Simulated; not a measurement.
Results of LDA (plane waves, PAW) for rock-salt SrSe.

Run with plane-wave cutoff 520 eV, 10×10×10 k mesh, Fermi–Dirac smearing 0.01 eV, scalar-relativistic PAW data made under PBE.

A third-order Birch–Murnaghan fit to the energies gives V0 = 28.684 Å³/atom, B0 = 50.0 GPa, B′ = 4.3.

```csv
V (Å³/atom),P (GPa)
26.964,(withheld)
27.537,(withheld)
28.111,1.05
28.685,0.00
29.258,-0.95
29.832,(withheld)
30.406,-2.57
```

Estimate the withheld pressures from this fit; the answers are the runs' own values.


- 26.964, P (GPa): 3.53
- 27.537, P (GPa): 2.23
- 29.832, P (GPa): -1.80

The formula P = (3/2) B0 (x^(7/3) − x^(5/3)) [1 + (3/4)(B′ − 4)(x^(2/3) − 1)] with x = V0/V meets the computed pressures within 0.01 GPa when these rounded values are put in.

Measured, for comparison: equilibrium volume per atom 30.28 Å³/atom (room temperature, no zero-point or thermal correction; as tabulated in Lucero et al. (2012), arXiv:1111.4515). Computed less measured: equilibrium volume per atom -5.3 %.

It cost roughly 28 core-seconds of CPU time.

The program is a code for electronic structure.
